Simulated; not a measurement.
Problem. Ag2O in space group Pn-3m (No. 224; Ag on 4c, O on 2a) is relaxed with plane-wave PAW LDA. What lattice parameters of the conventional cell result?

Solution. a = 4.637 Å.

Problem. Is it a metal or does it have a gap at this level?

Solution. A gap of 0.11 eV, direct.

Measured, for comparison: gap (eV) 1.20 [photoconductivity; temperature not stated; as given in Jiangang He, Cesare Franchini, Journal of Physics Condensed Matter (2017), arXiv:1706.08159] against 0.11 (no spin–orbit coupling); a (Å) 4.745 [0 K or low temperature; 15 K; as given in M. K. Gupta, R. Mittal, S. L. Chaplot et al., Journal of Applied Physics (2014), arXiv:1311.4701] against 4.637. The calculation is for a static lattice.

Symmetry was held in the LDA relaxation. At this level the phase is mechanically unstable. The run is not spin-polarised. Scalar-relativistic: spin–orbit coupling is off unless named, which matters more the heavier the elements.

Potentials: the later of the program's two PAW sets.
